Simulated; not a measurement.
**NaH₂− (singlet): correlated methods under varied settings at distance Na1–H2 = 1.636 Å**

Aim: run NaH₂− (singlet) at one geometry under a spread of methods and options, and see what each costs and gives.

Method: the settings change from run to run; program: unnamed code, Gaussian basis.

27 further runs of the same task are left out: 11 for a known fault of the program, 1 for a mislabelled method, 7 that didn't finish, 8 set aside as unsound or not needed.

## (1) What is computed

The geometry derives from a PBE0/def2-TZVPD stationary point (not a proven minimum). One bond is set to the value named and the two fragments are kept rigid.

3 atoms, charge -1, spin multiplicity 1.

Atoms are counted from 1 here; the program's logs count them from 0.

Bond lengths: Na1–H2 1.636 Å, Na1–H3 2.066 Å. Angles: H2–Na1–H3 180.0°.

## (2) MP2 on RHF/def2-TZVP

in.yaml

```yaml
crystal:
  periodic: [false, false, false]
  atoms:
    - {symbol: Na, position_ang: [0.000000, 0.000000, -0.143253]}
    - {symbol: H, position_ang: [0.000000, 0.000000, -1.779253]}
    - {symbol: H, position_ang: [0.000000, 0.000000, 1.922507]}
basis:
  gaussian: {orbitals: def2-TZVP, fitting: {mean_field: def2-universal-jkfit}}
total_charge: -1
magnetization: {spin_polarized: false}
correlation: {method: mp2, electrons: all}
accuracy: high
```

Launch:

```sh
$ dft run in.yaml --threads 1 --pin off --events-out ev --progress --plain --max-ram 2393MiB
```

The log of the run:

```text
Functional definition: HF
  name "HF"
  cite "Fock, Z. Phys. 61, 126 (1930) doi:10.1007/BF01340294"
  parent pbe
  exchange = exact_x
  correlation = 0
148 factors; integrals over basis functions are off by at most 1.1e0 eV
mean field evaluation 1: about -4433.3747 eV, gradient 4.5e0 eV
mean field evaluation 2: about -4433.5010 eV, gradient 1.1e0 eV
mean field evaluation 4: about -4433.5128 eV, gradient 6.3e-2 eV
mean field -4433.51287363 eV, -162.9285929629 hartree, gradient 1.3e-8 eV, S^2 0.000000; 0 other end points of the search recorded, 0 dependent functions left out
reference -4433.51287363 eV, -162.9285929629 hartree; 7, 7 occupied and 37, 37 virtual orbitals, 148 factors
second order -5.74686334 eV of doubles, -0.00000000 eV of singles
Total energy: -4439.25973697 eV, -163.1397862953 hartree
```

Run time: 0.15 s. Hardware: 1 thread of Intel Xeon Platinum 8259CL at 2.50GHz, shared host.

## (3) CASCI(4,7)/6-31++G**

in.yaml

```yaml
crystal:
  periodic: [false, false, false]
  atoms:
    - {symbol: Na, position_ang: [0.000000, 0.000000, -0.143253]}
    - {symbol: H, position_ang: [0.000000, 0.000000, -1.779253]}
    - {symbol: H, position_ang: [0.000000, 0.000000, 1.922507]}
basis:
  gaussian: {orbitals: "6-31++G**"}
total_charge: -1
correlation: {active_space: {window: {electrons: 4, orbitals: 7}, fixed_orbitals: true}}
```

Same command.

The log of the run:

```text
Functional definition: HF
  name "HF"
  cite "Fock, Z. Phys. 61, 126 (1930) doi:10.1007/BF01340294"
  parent pbe
  exchange = exact_x
  correlation = 0
301 factors; integrals over basis functions are off by at most 7.7e-4 eV
mean field evaluation 1: about -4433.0290 eV, gradient 4.3e0 eV
mean field evaluation 2: about -4433.0464 eV, gradient 4.3e0 eV
mean field evaluation 4: about -4433.2061 eV, gradient 1.9e-1 eV
mean field evaluation 8: about -4433.2068 eV, gradient 6.1e-7 eV
mean field -4433.20675508 eV, -162.9173433136 hartree, gradient 1.1e-6 eV, S^2 0.000000; 0 other end points of the search recorded, 0 dependent functions left out
reference -4433.20675508 eV, -162.9173433136 hartree; 7, 7 occupied and 28, 28 virtual orbitals, 301 factors
state -4433.20921461 eV, -162.9174336998 hartree
WARN: the results are in doubt because the space or a class takes a part of the degenerate orbitals at 5.3580 eV
Total energy: -4433.20921461 eV, -162.9174336998 hartree
In doubt: the space or a class takes a part of the degenerate orbitals at 5.3580 eV
```

It took 0.21 s on 1 thread of Intel Xeon Platinum 8259CL at 2.50GHz, shared host.

From the report: 133 determinants; active occupations 2.00, 2.00, 0.00, 0.00, 0.00, 0.00, 0.00. Mind the lines of doubt at the end of the log.

## (4) CASSCF(4,2)/cc-pVDZ

Changes to in.yaml since step 3:

```diff
@@ -7,4 +7,6 @@
 basis:
-  gaussian: {orbitals: "6-31++G**"}
+  gaussian: {orbitals: cc-pVDZ}
 total_charge: -1
-correlation: {active_space: {window: {electrons: 4, orbitals: 7}, fixed_orbitals: true}}
+correlation: {active_space: {window: {electrons: 4, orbitals: 2}}}
+accuracy: high
+output: {forces: true}
```

The command is unchanged.

The log of the run, shortened:

```text
Functional definition: HF
  name "HF"
  cite "Fock, Z. Phys. 61, 126 (1930) doi:10.1007/BF01340294"
  parent pbe
[...]
541 factors; integrals over basis functions are off by at most 3.2e-9 eV
[...]
mean field -4433.43395327 eV, -162.9256926932 hartree, gradient 3.0e-8 eV, S^2 0.000000; 0 other end points of the search recorded, 0 dependent functions left out
reference -4433.43395327 eV, -162.9256926932 hartree; 7, 7 occupied and 21, 21 virtual orbitals, 541 factors
state -4433.43395327 eV, -162.9256926932 hartree
[...]
Total energy: -4433.43395327 eV, -162.9256926932 hartree
Atom 0 at     0.000000     0.000000    -0.143253 Å, force    -0.000000    -0.000000     2.647502 eV/Å
Atom 1 at     0.000000     0.000000    -1.779253 Å, force     0.000000     0.000000    -2.847890 eV/Å
Atom 2 at     0.000000     0.000000     1.922507 Å, force     0.000000     0.000000     0.200389 eV/Å
Dipole moment:    -0.000000    -0.000000    -0.256790 e Å
```

It took 1.2 s on 1 thread of Intel Xeon Platinum 8259CL at 2.50GHz, shared host.

From the report: 1 determinant; active occupations 2.00, 2.00. With so small a space the active step adds no correlation: the energy is the mean field's.

## (5) MP2 on RHF/def2-SVP

Changes to in.yaml since step 4:

```diff
@@ -7,6 +7,5 @@
 basis:
-  gaussian: {orbitals: cc-pVDZ}
+  gaussian: {orbitals: def2-SVP}
 total_charge: -1
-correlation: {active_space: {window: {electrons: 4, orbitals: 2}}}
-accuracy: high
-output: {forces: true}
+magnetization: {spin_polarized: false}
+correlation: {method: mp2, electrons: all}
```

The command is unchanged.

The log of the run:

```text
Functional definition: HF
  name "HF"
  cite "Fock, Z. Phys. 61, 126 (1930) doi:10.1007/BF01340294"
  parent pbe
  exchange = exact_x
  correlation = 0
237 factors; integrals over basis functions are off by at most 6.9e-4 eV
mean field evaluation 1: about -4431.6208 eV, gradient 4.0e0 eV
mean field evaluation 2: about -4431.6457 eV, gradient 4.0e0 eV
mean field evaluation 4: about -4431.7718 eV, gradient 1.5e-1 eV
mean field evaluation 8: about -4431.7719 eV, gradient 1.5e-6 eV
mean field -4431.77189101 eV, -162.8646130317 hartree, gradient 2.1e-6 eV, S^2 0.000000; 0 other end points of the search recorded, 0 dependent functions left out
reference -4431.77189101 eV, -162.8646130317 hartree; 7, 7 occupied and 18, 18 virtual orbitals, 237 factors
second order -1.16463674 eV of doubles, -0.00000000 eV of singles
Total energy: -4432.93652775 eV, -162.9074126424 hartree
```

Wall time 0.12 s (1 thread of Intel Xeon Platinum 8259CL at 2.50GHz, shared host).

## (6) CCSDT(Q) on UHF/STO-3G

Changes to in.yaml since step 5:

```diff
@@ -7,5 +7,7 @@
 basis:
-  gaussian: {orbitals: def2-SVP}
+  gaussian: {orbitals: STO-3G}
 total_charge: -1
-magnetization: {spin_polarized: false}
-correlation: {method: mp2, electrons: all}
+magnetization: {spin_polarized: true, initial_magnetization: 0}
+hamiltonian: {pseudopotentials: {relativity: scalar}}
+correlation: {method: ccsdt_q, electrons: outside_noble_gas, diis_vectors: 12}
+output: {forces: true}
```

The command is unchanged.

The log of the run, shortened:

```text
Functional definition: HF
  name "HF"
  cite "Fock, Z. Phys. 61, 126 (1930) doi:10.1007/BF01340294"
  parent pbe
[...]
161 factors; integrals over basis functions are off by at most 2.2e-7 eV
[...]
mean field -4374.93870280 eV, -160.7760318879 hartree, gradient 3.5e-6 eV, S^2 0.000000; 0 other end points of the search recorded, 0 dependent functions left out
5 core orbitals not correlated: weight in the atoms' cores, before any rotation towards them, 1.000 or more for the frozen orbitals, at most 0.000 for the correlated occupied ones
reference -4374.93870280 eV, -160.7760318879 hartree; 2, 2 occupied and 4, 4 virtual orbitals, 161 factors
second order -0.31421602 eV of doubles, -0.00000000 eV of singles
cycle   1  -0.37360015 eV  change   -5.9e-2 eV  update   2.8e-2
[...]
cycle   8  -0.41555113 eV  change    4.2e-9 eV  update   4.5e-7
perturbative correction 0.00021190 eV, 0.0000077871 hartree
[...]
Total energy: -4375.35404203 eV, -160.7912953231 hartree
Relativity: scalar
Atom 0 at     0.000000     0.000000    -0.143253 Å, force    -0.000000     0.000000     4.022055 eV/Å
Atom 1 at     0.000000     0.000000    -1.779253 Å, force    -0.000000    -0.000000    -1.643707 eV/Å
Atom 2 at     0.000000     0.000000     1.922507 Å, force    -0.000000     0.000000    -2.378348 eV/Å
Dipole moment:     0.000000     0.000000    -0.373382 e Å
```

Wall time 1.5 s (1 thread of Intel Xeon Platinum 8259CL at 2.50GHz, shared host).

From the report: ⟨S²⟩ of the determinant 0.000 (pure singlet: 0.00); correlation -0.4153 eV; T1 0.013; largest double amplitude 0.06.

## (7) CISD/cc-pVTZ

in.yaml

```yaml
crystal:
  periodic: [false, false, false]
  atoms:
    - {symbol: Na, position_ang: [0.000000, 0.000000, -0.143253]}
    - {symbol: H, position_ang: [0.000000, 0.000000, -1.779253]}
    - {symbol: H, position_ang: [0.000000, 0.000000, 1.922507]}
basis:
  gaussian: {orbitals: cc-pVTZ}
total_charge: -1
correlation: {active_space: {ras: {orbitals: [2, 0, 55], electrons: 4, max_holes: 2, max_particles: 2}, fixed_orbitals: true}}
output: {forces: true}
```

The command is unchanged.

The log of the run, shortened:

```text
Functional definition: HF
  name "HF"
  cite "Fock, Z. Phys. 61, 126 (1930) doi:10.1007/BF01340294"
  parent pbe
[...]
329 factors; integrals over basis functions are off by at most 1.3e-3 eV
[...]
mean field -4433.67562219 eV, -162.9345738621 hartree, gradient 9.2e-6 eV, S^2 0.000000; 0 other end points of the search recorded, 0 dependent functions left out
reference -4433.67562219 eV, -162.9345738621 hartree; 7, 7 occupied and 55, 55 virtual orbitals, 329 factors
state -4435.58270158 eV, -163.0046577370 hartree
[...]
Total energy: -4435.58270158 eV, -163.0046577370 hartree
Atom 0 at     0.000000     0.000000    -0.143253 Å, force    -0.000000    -0.000000     2.608079 eV/Å
Atom 1 at     0.000000     0.000000    -1.779253 Å, force     0.000000     0.000000    -2.777755 eV/Å
Atom 2 at     0.000000     0.000000     1.922507 Å, force     0.000000    -0.000000     0.169676 eV/Å
Dipole moment:    -0.000000     0.000000    -0.256352 e Å
```

It took 5.5 s on 1 thread of Intel Xeon Platinum 8259CL at 2.50GHz, shared host; peak memory 0.36 GiB.

From the report: 4,737 determinants.

## (8) FCI/aug-cc-pVDZ

in.yaml

```yaml
crystal:
  periodic: [false, false, false]
  atoms:
    - {symbol: Na, position_ang: [0.000000, 0.000000, -0.143253]}
    - {symbol: H, position_ang: [0.000000, 0.000000, -1.779253]}
    - {symbol: H, position_ang: [0.000000, 0.000000, 1.922507]}
basis:
  gaussian: {orbitals: aug-cc-pVDZ}
total_charge: -1
correlation: {method: fci, electrons: outside_noble_gas}
accuracy: high
```

Launched as before.

The log of the run:

```text
Functional definition: HF
  name "HF"
  cite "Fock, Z. Phys. 61, 126 (1930) doi:10.1007/BF01340294"
  parent pbe
  exchange = exact_x
  correlation = 0
778 factors; integrals over basis functions are off by at most 3.5e-9 eV
mean field evaluation 1: about -4433.3255 eV, gradient 4.3e0 eV
mean field evaluation 2: about -4433.3366 eV, gradient 4.4e0 eV
mean field evaluation 4: about -4433.4960 eV, gradient 2.0e-1 eV
mean field evaluation 8: about -4433.4967 eV, gradient 2.8e-8 eV
mean field -4433.49665877 eV, -162.9279970779 hartree, gradient 3.5e-9 eV, S^2 0.000000; 0 other end points of the search recorded, 0 dependent functions left out
5 core orbitals not correlated: weight in the atoms' cores, before any rotation towards them, 1.000 or more for the frozen orbitals, at most 0.000 for the correlated occupied ones
reference -4433.49665877 eV, -162.9279970779 hartree; 2, 2 occupied and 38, 38 virtual orbitals, 778 factors
state -4435.41120496 eV, -162.9983553528 hartree
Total energy: -4435.41120496 eV, -162.9983553528 hartree
```

Wall time 2.2 s (1 thread of Intel Xeon Platinum 8259CL at 2.50GHz, shared host).

From the report: 162,218 determinants, symmetry A1.

## (9) MRCISD+Q(relaxed)(6,3)/6-31G*

Changes to in.yaml since step 8:

```diff
@@ -7,5 +7,5 @@
 basis:
-  gaussian: {orbitals: aug-cc-pVDZ}
+  gaussian: {orbitals: "6-31G*"}
 total_charge: -1
-correlation: {method: fci, electrons: outside_noble_gas}
-accuracy: high
+hamiltonian: {pseudopotentials: {relativity: scalar}}
+correlation: {method: fic_mrcisd_q_relaxed, electrons: valence, active_space: {window: {electrons: 6, orbitals: 3}}}
```

Same command.

The log of the run, shortened:

```text
Functional definition: HF
  name "HF"
  cite "Fock, Z. Phys. 61, 126 (1930) doi:10.1007/BF01340294"
  parent pbe
[...]
223 factors; integrals over basis functions are off by at most 2.7e-4 eV
[...]
mean field -4438.32463985 eV, -163.1054221102 hartree, gradient 4.2e-6 eV, S^2 0.000000; 0 other end points of the search recorded, 0 dependent functions left out
reference -4438.32463985 eV, -163.1054221102 hartree; 7, 7 occupied and 16, 16 virtual orbitals, 223 factors
state -4438.32463985 eV, -163.1054221102 hartree
contracted CI cycle   1: correlation 0.00000000 eV, 0.0000000000 hartree, residual 6.65e0 eV
contracted CI cycle   2: correlation -1.08272195 eV, -0.0397892979 hartree, residual 2.06e0 eV
contracted CI cycle   3: correlation -1.18408821 eV, -0.0435144391 hartree, residual 1.04e0 eV
contracted CI cycle   4: correlation -1.20710652 eV, -0.0443603463 hartree, residual 2.97e-1 eV
contracted CI cycle   5: correlation -1.20930771 eV, -0.0444412387 hartree, residual 1.04e-1 eV
contracted CI cycle   6: correlation -1.20952758 eV, -0.0444493188 hartree, residual 4.54e-2 eV
contracted CI cycle   7: correlation -1.20956925 eV, -0.0444508500 hartree, residual 1.48e-2 eV
contracted CI cycle   8: correlation -1.20957438 eV, -0.0444510387 hartree, residual 7.33e-3 eV
contracted CI cycle   9: correlation -1.20957533 eV, -0.0444510735 hartree, residual 2.41e-3 eV
contracted CI cycle  10: correlation -1.20957548 eV, -0.0444510792 hartree, residual 1.12e-3 eV
state -4438.32463985 eV, -163.1054221102 hartree; corrected -4439.60342636 eV, -163.1524166476 hartree
WARN: 3 active orbitals are nearly empty or full. The corrections depend on them more than the energy does, and are more stable in an active space without them
Total energy: -4439.60342636 eV, -163.1524166476 hartree
Relativity: scalar
```

Run time: 0.78 s. Hardware: 1 thread of Intel Xeon Platinum 8259CL at 2.50GHz, shared host.

From the report: 1 determinant; active occupations 2.00, 2.00, 2.00. The report marks this result as in doubt.

## (10) CCSDT on RHF/cc-pVTZ

in.yaml

```yaml
crystal:
  periodic: [false, false, false]
  atoms:
    - {symbol: Na, position_ang: [0.000000, 0.000000, -0.143253]}
    - {symbol: H, position_ang: [0.000000, 0.000000, -1.779253]}
    - {symbol: H, position_ang: [0.000000, 0.000000, 1.922507]}
basis:
  gaussian: {orbitals: cc-pVTZ}
total_charge: -1
magnetization: {spin_polarized: false}
correlation: {method: ccsdt, electrons: outside_noble_gas}
accuracy: high
```

Launched as before.

The log of the run, shortened:

```text
Functional definition: HF
  name "HF"
  cite "Fock, Z. Phys. 61, 126 (1930) doi:10.1007/BF01340294"
  parent pbe
[...]
835 factors; integrals over basis functions are off by at most 3.4e-9 eV
[...]
mean field -4433.67566197 eV, -162.9345753240 hartree, gradient 1.7e-8 eV, S^2 0.000000; 0 other end points of the search recorded, 0 dependent functions left out
5 core orbitals not correlated: weight in the atoms' cores, before any rotation towards them, 1.000 or more for the frozen orbitals, at most 0.000 for the correlated occupied ones
reference -4433.67566197 eV, -162.9345753240 hartree; 2, 2 occupied and 55, 55 virtual orbitals, 835 factors
second order -1.48174186 eV of doubles, -0.00000000 eV of singles
cycle   1  -1.79047658 eV  change   -3.1e-1 eV  update   5.5e-2
[...]
cycle  23  -1.97352320 eV  change  -2.3e-10 eV  update  2.0e-10
Total energy: -4435.64918516 eV, -163.0071009637 hartree
```

Wall time 5.5 s (1 thread of Intel Xeon Platinum 8259CL at 2.50GHz, shared host).

From the report: correlation -1.9735 eV; T1 0.012; largest double amplitude 0.04.

## (11) All runs side by side

 † marks a result that the program doubts.

```csv
level,correlated,functions,energy (eV),time
MP2 on RHF/def2-TZVP,all,44,-4439.2597,0.15 s
"CASCI(4,7)/6-31++G** †",,35,-4433.2092,0.21 s
"CASSCF(4,2)/cc-pVDZ",,28,-4433.4340,1.2 s
MP2 on RHF/def2-SVP,all,25,-4432.9365,0.12 s
CCSDT(Q) on UHF/STO-3G (relativity set),outside noble gas,11,-4375.3540,1.5 s
CISD/cc-pVTZ,outside noble gas,62,-4435.5827,5.5 s
FCI/aug-cc-pVDZ,outside noble gas,45,-4435.4112,2.2 s
"MRCISD+Q(relaxed)(6,3)/6-31G* (relativity set) †",valence,23,-4439.6034,0.78 s
CCSDT on RHF/cc-pVTZ,outside noble gas,62,-4435.6492,5.5 s
```

## (12) Summary of results

```
quantity                        value
    runs                            9
quickest  MP2 on RHF/def2-SVP, 0.12 s
 slowest          CISD/cc-pVTZ, 5.5 s
```

Total energies in different bases, with other cores or another treatment of relativity can't be set against each other. CISD/cc-pVTZ took 46 times as long as MP2 on RHF/def2-SVP; the jobs differ in more than the method.
